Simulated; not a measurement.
According to the unnamed program at the PBEsol level (PAW), IrO2 in the rutile structure (P4_2/mnm) relaxes to a = 4.471 Å, c = 3.154 Å. Ir has 6 nearest neighbours from 1.95 Å (octahedral); O has 3 nearest neighbours from 1.95 Å (trigonal planar). Against the elements it lies at -0.84 eV/atom, with no fitted shifts.

Electronic character: metallic (no gap). Gap from PBEsol with spin–orbit coupling: none (metallic).

The bulk modulus is 290 GPa. The relaxed-ion elastic constants in GPa are C11 = 333, C12 = 280, C13 = 216, C33 = 666, C44 = 111, C66 = 233. The elastic constants imply a Debye temperature near 454 K.

Measured, for comparison: a (Å) 4.505 [room temperature; as given in Zenji Hiroi, Progress in Solid State Chemistry (2015), arXiv:1503.02262] against 4.471; c (Å) 3.159 [room temperature; as given in Zenji Hiroi, Progress in Solid State Chemistry (2015), arXiv:1503.02262] against 3.154; ΔH_f (eV/atom) -0.84 [room temperature; 298 K; sources disagree; as given in arXiv:1811.08952] against -0.84. The calculation is for a static lattice.

The cell was relaxed with PBEsol under the symmetry of its start. The run is not spin-polarised. The volume moved by -16 % from the start of the relaxation. As this level gives no gap, shear constants depend on the k-mesh and smearing (Fermi–Dirac, 0.1 eV here). The references are the lowest solids computed at this level, not always the standard phases (solids in place of the gases). Scalar-relativistic: spin–orbit coupling is off unless named, which matters more the heavier the elements.

Potentials: the later of the program's two PAW sets.
